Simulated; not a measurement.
## Bulk modulus of some cubic tetrahedrally bonded semiconductors and semimetals

Method: rVV10 (plane waves, PAW). References are measured values corrected to a static lattice.

Values in GPa.

```tsv
solid	reference	rVV10	error (%)
zinc-blende InAs	58.6	47.8	-18.4
zinc-blende GaP	89.6	75.2	-16.1
zinc-blende BP	176 (168–176)	159	-9.7
cubic BN	410 (388–410)	363	-11.5
zinc-blende GaAs	76.7	58.0	-24
diamond	455	423	-7.0
diamond-structure Ge	77.3	54.7	-29
zinc-blende InP	72	58.5	-18.8
zinc-blende InSb	46.1	37.1	-19.5
```

Over these 9 solids the mean error is -17.2 %, the mean absolute error 17.2 % (median 18.4 %), and the worst case diamond-structure Ge at -29 %; the value is too low in 9 of 9 cases.

All these references are brought to a static lattice.

Spin–orbit coupling is left out, also for the solids with elements from indium on (zinc-blende InAs, zinc-blende InP, zinc-blende InSb); its size isn't shown.

Brackets give the range of the sources taken for a reference, where it is wide; it can hold other temperatures.

Differences are worked out from the printed values.

Each level is taken at its own relaxed cell. Caveats: the gap of the solid is closed in this run (zinc-blende InAs, zinc-blende GaAs, diamond-structure Ge, zinc-blende InSb). The program's density-functional and Hartree–Fock values are scalar-relativistic unless marked +SOC, with PAW data made under PBE.

Not in this set, of the tetrahedrally bonded semiconductors and semimetals with a reference value in our tables and a result at some level: 16 for a reference at room or unstated temperature; 3 for no value at rVV10 (not run, a failed fit, an unstable or unbound cell, or a value held back for tests); 2 for a high-temperature or high-pressure phase; 1 for sources at odds; 1 for a value of another source that differs by over 15 % in a way that heat doesn't explain. These can be a level's best or worst cases. At least 5 more with a reference value are held back for tests. Solids without a released value at any level aren't counted. Layered and molecular crystals are counted apart. The metals Ce to Yb are counted apart.

References as tabulated in Mejia-Rodriguez and Trickey (2018), arXiv:1807.09216; Goldzak et al. (2022), arXiv:2208.04865; Tanner et al. (2021), arXiv:2110.11888.
